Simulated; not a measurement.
Sb3Rh:
```cif
data_Rh4Sb12
_chemical_formula_sum 'Rh4 Sb12'
_space_group_name_H-M_alt 'P 1'
_space_group_IT_number 1
_cell_length_a 8.00885
_cell_length_b 8.00885
_cell_length_c 8.00885
_cell_angle_alpha 109.471
_cell_angle_beta 109.471
_cell_angle_gamma 109.471
loop_
_space_group_symop_operation_xyz
  'x, y, z'
loop_
_atom_site_label
_atom_site_type_symbol
_atom_site_fract_x
_atom_site_fract_y
_atom_site_fract_z
_atom_site_occupancy
Rh1 Rh 0.50000 0.50000 0.50000 1
Rh2 Rh 0.00000 0.00000 0.50000 1
Rh3 Rh 0.50000 0.00000 0.00000 1
Rh4 Rh 0.00000 0.50000 0.00000 1
Sb1 Sb 0.49463 0.15505 0.33958 1
Sb2 Sb 0.81547 0.15505 0.66042 1
Sb3 Sb 0.50537 0.84495 0.66042 1
Sb4 Sb 0.18453 0.84495 0.33958 1
Sb5 Sb 0.33958 0.49463 0.15505 1
Sb6 Sb 0.66042 0.81547 0.15505 1
Sb7 Sb 0.66042 0.50537 0.84495 1
Sb8 Sb 0.33958 0.18453 0.84495 1
Sb9 Sb 0.15505 0.33958 0.49463 1
Sb10 Sb 0.15505 0.66042 0.81547 1
Sb11 Sb 0.84495 0.66042 0.50537 1
Sb12 Sb 0.84495 0.33958 0.18453 1
```

Relaxed with PBEsol.

Question: Which orbitals make up the states near the Fermi level in plane-wave PAW PBEsol?

Answer: Within 0.5 eV of the Fermi level: Sb 5p 44 %, Rh 4d 32 %, Sb 5s 19 %. Projections are on Löwdin-orthogonalised atomic valence shells; empty p or d shells of many metals are not among them.

Question: Tabulate the density of states.

Answer: States/eV per cell of 16 atoms, in 0.25 eV bins, energy from the Fermi level.

| E (eV) | total | Sb 5p | Rh 4d | Sb 5s |
|---|---|---|---|---|
| -7.85 | 0.00 | 0.00 | 0.00 | 0.00 |
| -7.60 | 0.00 | 0.00 | 0.00 | 0.00 |
| -7.35 | 0.00 | 0.00 | 0.00 | 0.00 |
| -7.10 | 0.00 | 0.00 | 0.00 | 0.00 |
| -6.85 | 0.00 | 0.00 | 0.00 | 0.00 |
| -6.60 | 0.00 | 0.00 | 0.00 | 0.00 |
| -6.35 | 0.00 | 0.00 | 0.00 | 0.00 |
| -6.10 | 0.00 | 0.00 | 0.00 | 0.00 |
| -5.85 | 2.64 | 2.13 | 0.33 | 0.05 |
| -5.60 | 11.50 | 8.44 | 2.37 | 0.33 |
| -5.35 | 5.44 | 3.49 | 1.54 | 0.22 |
| -5.10 | 10.21 | 5.90 | 3.53 | 0.40 |
| -4.85 | 18.86 | 11.28 | 6.27 | 0.49 |
| -4.60 | 16.62 | 8.89 | 6.90 | 0.31 |
| -4.35 | 11.19 | 4.99 | 5.76 | 0.17 |
| -4.10 | 11.77 | 5.38 | 5.64 | 0.46 |
| -3.85 | 15.18 | 6.69 | 7.43 | 0.69 |
| -3.60 | 16.47 | 6.60 | 8.66 | 0.76 |
| -3.35 | 16.74 | 5.52 | 10.18 | 0.61 |
| -3.10 | 20.81 | 5.22 | 14.37 | 0.75 |
| -2.85 | 22.59 | 4.02 | 17.48 | 0.60 |
| -2.60 | 16.20 | 5.27 | 9.85 | 0.59 |
| -2.35 | 14.94 | 6.97 | 6.90 | 0.62 |
| -2.10 | 16.76 | 8.29 | 7.37 | 0.66 |
| -1.85 | 17.37 | 9.69 | 6.62 | 0.60 |
| -1.60 | 12.29 | 7.91 | 3.66 | 0.35 |
| -1.35 | 11.88 | 8.35 | 2.77 | 0.36 |
| -1.10 | 10.89 | 8.56 | 1.61 | 0.34 |
| -0.85 | 5.85 | 4.89 | 0.52 | 0.16 |
| -0.60 | 1.57 | 1.30 | 0.12 | 0.07 |
| -0.35 | 0.21 | 0.15 | 0.03 | 0.02 |
| -0.10 | 0.02 | 0.01 | 0.01 | 0.00 |
| 0.15 | 2.82 | 1.07 | 1.03 | 0.56 |
| 0.40 | 8.28 | 3.79 | 2.57 | 1.52 |
| 0.65 | 11.18 | 6.09 | 2.76 | 1.75 |
| 0.90 | 9.30 | 5.31 | 2.10 | 1.39 |
| 1.15 | 7.90 | 5.05 | 1.44 | 0.92 |
| 1.40 | 7.60 | 5.01 | 1.20 | 0.85 |
| 1.65 | 9.67 | 6.64 | 1.44 | 0.81 |
| 1.90 | 11.82 | 8.49 | 1.48 | 0.81 |
| 2.15 | 7.71 | 5.69 | 0.86 | 0.40 |
| 2.40 | 9.84 | 7.23 | 1.10 | 0.56 |
| 2.65 | 8.36 | 6.31 | 0.82 | 0.38 |
| 2.90 | 11.56 | 8.77 | 0.93 | 0.46 |
| 3.15 | 13.74 | 10.77 | 0.88 | 0.45 |
| 3.40 | 8.48 | 6.51 | 0.61 | 0.30 |
| 3.65 | 9.13 | 6.18 | 0.62 | 0.30 |
| 3.90 | 8.28 | 4.98 | 0.55 | 0.23 |
| 4.15 | 8.82 | 5.36 | 0.59 | 0.20 |
| 4.40 | 7.22 | 4.09 | 0.47 | 0.12 |
| 4.65 | 6.00 | 2.56 | 0.31 | 0.09 |

Space group Im-3. The workflow started from an entry of the Crystallography Open Database (COD). Whether it is the stable phase at ambient conditions was not checked. The PBEsol relaxation kept the symmetry of its start; its stability against distortions is not shown here. No spin polarisation was allowed. The measured gap is 0.80 eV (temperature not stated; as given in Sangtae Kim, Miso Lee, Changho Hong et al., Scientific Data (2020), doi:10.1038/s41597-020-00723-8), which this level misses. Scalar-relativistic: spin–orbit coupling is off unless named, which matters more the heavier the elements.

Potentials: the later of the program's two PAW sets.
